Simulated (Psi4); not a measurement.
# C4H5N (pyrrole) at HF/3-21G

What is the vertical ionisation energy of C4H5N (pyrrole) at HF/3-21G? 

Program for the calculation: Psi4 1.11.

**Experimental background.**

From NIST CCCBDB, for the gas: dipole moment 1.84 D.

The runs below try to reproduce these values; the comparison stands at the end.

## Step 1: The system as given

C4H5N has 10 atoms, charge 0, and is taken as a singlet. SMILES: `c1cc[nH]c1`. Geometry: relaxed at PBE0-D4/def2-TZVP.

Bond lengths: C1–C2 1.417 Å, C2–C3 1.371 Å, C3–N4 1.363 Å, C1–C5 1.371 Å, N4–C5 1.363 Å, C1–H6 1.079 Å, C2–H7 1.079 Å, C3–H8 1.078 Å, N4–H9 1.003 Å, C5–H10 1.078 Å. Some angles: C1–C2–C3 107.3°, C2–C1–C5 107.3°, C2–C3–N4 107.7°, C3–N4–C5 110.0°, C1–C5–N4 107.7°, C1–C2–H7 126.9°, C3–C2–H7 125.7°, C2–C1–H6 126.9°, C5–C1–H6 125.7°, C2–C3–H8 131.0°.

## Step 2: Energy and forces at HF/3-21G

c4h5n.json

```json
{
  "schema_name": "qcschema_input",
  "schema_version": 1,
  "molecule": {
    "schema_name": "qcschema_molecule",
    "schema_version": 2,
    "symbols": ["C", "C", "C", "N", "C", "H", "H", "H", "H", "H"],
    "geometry": [0.72678867, 1.12268629, -1.80733407, 1.41767254, -1.3689176, -1.11456047, 0.17064227, -1.93186702, 1.08583663, -1.2385265, 0.1249109, 1.73552447, -0.91859587, 1.99611771, -0.00642507, 1.36305945, 2.16071285, -3.44194716, 2.68624569, -2.61122356, -2.11535942, 0.17461069, -3.61750272, 2.22930991, -2.34685087, 0.24377467, 3.26865928, -1.87800982, 3.78436554, 0.17139816],
    "molecular_charge": 0,
    "molecular_multiplicity": 1,
    "fix_symmetry": "c1"
  },
  "driver": "gradient",
  "model": {
    "method": "scf",
    "basis": "3-21G"
  },
  "keywords": {
    "reference": "rhf",
    "puream": true,
    "e_convergence": 1e-09,
    "d_convergence": 1e-08,
    "scf_type": "pk",
    "scf_properties": ["QUADRUPOLE", "WIBERG_LOWDIN_INDICES", "MAYER_INDICES"]
  }
}
```

Run with:

```console
psi4 --qcschema c4h5n.json -n 1 --memory 1600MB
```

stdout (excerpt; [...] marks lines left out):

```text
[...]
  Running in c1 symmetry.
[...]
  Nuclear repulsion =  161.734864080579968
[...]
  Multiplicity = 1
[...]
  Nalpha       = 18
  Nbeta        = 18
[...]
    Number of basis functions: 55
[...]
   @RHF iter   1:  -207.58240849068625   -2.41599e-01   5.76317e-03 ADIIS/DIIS
[...]
   @RHF iter  11:  -207.64641999075295   -8.64020e-12   8.09310e-09 DIIS
[...]
    Orbital Energies [Eh]
    ---------------------
    Doubly Occupied:
       1A    -15.530943     2A    -11.193733     3A    -11.193328
       4A    -11.147653     5A    -11.147232     6A     -1.298518
       7A     -1.040605     8A     -0.974962     9A     -0.788163
      10A     -0.763718    11A     -0.736086    12A     -0.590279
      13A     -0.578883    14A     -0.569815    15A     -0.543045
      16A     -0.523331    17A     -0.343490    18A     -0.295329
[...]
  @RHF Final Energy:  -207.64641999075295
   => Energetics <=
    Nuclear Repulsion Energy =            161.7348640805799675
    One-Electron Energy =                -600.2443454844667485
    Two-Electron Energy =                 230.8630614131338064
    Total Energy =                       -207.6464199907529462
[...]
 Multipole Moments:
 ------------------------------------------------------------------------------------
     Multipole            Electronic (a.u.)      Nuclear  (a.u.)        Total (a.u.)
 ------------------------------------------------------------------------------------
 L = 1.  Multiply by 2.5417464519 to convert [e a0] to [Debye]
 Dipole X            :         -0.4882758            0.0231038           -0.4651720
 Dipole Y            :          0.0523031           -0.0024162            0.0498869
 Dipole Z            :          0.6757079           -0.0323338            0.6433742
 Magnitude           :                                                    0.7954898
 L = 2.  Multiply by 1.3450342976 to convert [e a0^2] to [Debye ang]
 Quadrupole XX       :        -71.8190623           49.3399803          -22.4790821
 Quadrupole XY       :         31.3870313          -33.1930947           -1.8060634
[...]
  -Total Gradient:
     Atom            X                  Y                   Z
    ------   -----------------  -----------------  -----------------
       1        0.004467258855    -0.016296840965     0.004609895410
       2       -0.004570868986     0.016289494586    -0.004460553324
       3       -0.008485230759     0.013429650349     0.003237734420
       4        0.012150840810    -0.001292089416    -0.016836316129
       5       -0.001265819408    -0.012457705610     0.010350421070
       6        0.002727919927     0.005254920441    -0.007556213198
       7        0.005892452859    -0.006161930271    -0.004389311485
       8       -0.000781807598    -0.007761472329     0.006424126355
       9       -0.004820715944     0.000508739030     0.006671530589
      10       -0.005314029755     0.008487234185     0.001948686292
[...]
```

It took 1.8 s on 1 thread of Intel Xeon 6975P-C (Granite Rapids), shared host; peak memory 0.19 GiB.

## Step 3: The doublet cation: a single-point energy at UHF/3-21G

c4h5n.xyz

```xyz
10
C4H5N
C      0.384600     0.594100    -0.956400
C      0.750200    -0.724400    -0.589800
C      0.090300    -1.022300     0.574600
N     -0.655400     0.066100     0.918400
C     -0.486100     1.056300    -0.003400
H      0.721300     1.143400    -1.821400
H      1.421500    -1.381800    -1.119400
H      0.092400    -1.914300     1.179700
H     -1.241900     0.129000     1.729700
H     -0.993800     2.002600     0.090700
```

job.py

```python
import psi4

psi4.set_memory('1600 MB')
psi4.set_num_threads(1)
psi4.set_output_file('psi4.out', False)

with open('c4h5n.xyz') as f:
    atoms = ''.join(f.readlines()[2:])
geom = psi4.geometry('1 2\n' + atoms + 'symmetry c1')

psi4.set_options(dict(reference='uhf', puream=True, e_convergence=1e-09, d_convergence=1e-08, scf_type='pk', maxiter=200))

e, wfn = psi4.energy("hf/3-21G", return_wfn=True)
psi4.oeprop(wfn, "LOWDIN_CHARGES", "MULLIKEN_CHARGES", "MAYER_INDICES")
print('E =', round(e, 9))
```

Run with:

```console
python job.py
```

psi4.out (excerpt; [...] marks lines left out):

```text
[...]
  Running in c1 symmetry.
[...]
  Nuclear repulsion =  161.734864063550646
[...]
  Multiplicity = 2
[...]
  Nalpha       = 18
  Nbeta        = 17
[...]
    Number of basis functions: 55
[...]
   @UHF iter   1:  -207.32613552129538    1.46738e-02   5.14072e-03 DIIS/ADIIS
[...]
   @UHF iter  21:  -207.38974685143060   -7.98366e-11   5.56716e-09 DIIS
[...]
   @S^2 Observed:                7.983055259E-01
[...]
  @UHF Final Energy:  -207.38974685143060
   => Energetics <=
    Nuclear Repulsion Energy =            161.7348640635506456
    One-Electron Energy =                -590.7624308373210624
    Two-Electron Energy =                 221.6378199223398440
    Total Energy =                       -207.3897468514306013
  UHF NO Occupations:
  HONO-2 :   16  A 1.9990656
  HONO-1 :   17  A 1.9786066
[...]
 Multipole Moments:
 ------------------------------------------------------------------------------------
     Multipole            Electronic (a.u.)      Nuclear  (a.u.)        Total (a.u.)
 ------------------------------------------------------------------------------------
 L = 1.  Multiply by 2.5417464519 to convert [e a0] to [Debye]
 Dipole X            :         -0.4109536            0.0231038           -0.3878498
 Dipole Y            :          0.0434823           -0.0024162            0.0410661
 Dipole Z            :          0.5691482           -0.0323338            0.5368144
 Magnitude           :                                                    0.6635387
[...]
  Mulliken Charges: (a.u.)
   Center  Symbol    Alpha    Beta     Spin     Total
       1     C     3.13578  3.14320 -0.00742 -0.27898
       2     C     3.13657  3.14230 -0.00574 -0.27887
       3     C     3.21187  2.52434  0.68753  0.26379
       4     N     3.80798  4.07604 -0.26806 -0.88401
       5     C     3.21201  2.52428  0.68773  0.26371
       6     H     0.32136  0.32667 -0.00530  0.35197
       7     H     0.32130  0.32670 -0.00541  0.35200
       8     H     0.28542  0.33281 -0.04738  0.38177
       9     H     0.28228  0.27083  0.01145  0.44689
      10     H     0.28543  0.33283 -0.04740  0.38174
[...]
```

Standard output:

```text
E = -207.389746851
```

Wall time 1.6 s (1 thread of Intel Xeon 6975P-C (Granite Rapids), shared host); peak memory 0.19 GiB.

## Step 4: Outcome

Level: HF/3-21G.

| quantity | value |
| --- | --- |
| singlet C4H5N: total energy | -207.64642 Eh |
| singlet C4H5N: dipole moment | 2.02 D |
| singlet C4H5N: HOMO energy | -8.04 eV |
| singlet C4H5N: LUMO energy | 5.69 eV |
| singlet C4H5N: HOMO–LUMO gap | 13.73 eV |
| singlet C4H5N: largest force on an atom | 1.070 eV/Å |
| doublet cation: total energy | -207.38975 Eh |
| doublet cation: HOMO energy (highest over α and β) | -15.94 eV |
| doublet cation: LUMO energy (lowest over α and β) | -6.03 eV |
| doublet cation: ⟨S²⟩ | 0.798 |
| vertical ionisation energy (to the doublet cation) | 6.984 eV |

In words: The vertical ionisation energy comes to 6.98 eV (674 kJ/mol). The largest force (singlet C4H5N) is 1.07 eV/Å: the shape isn't a stationary point for this species at this level. The negative HOMO energy of the first species, 8.04 eV, lies 1.05 eV above that difference. At HF/3-21G: Experiment gives 1.84 D for the dipole moment (NIST CCCBDB), so the computed value is 0.18 D (10 %) too high. Mulliken charges (doublet cation) run from -0.88 on N4 to +0.45 on H9.
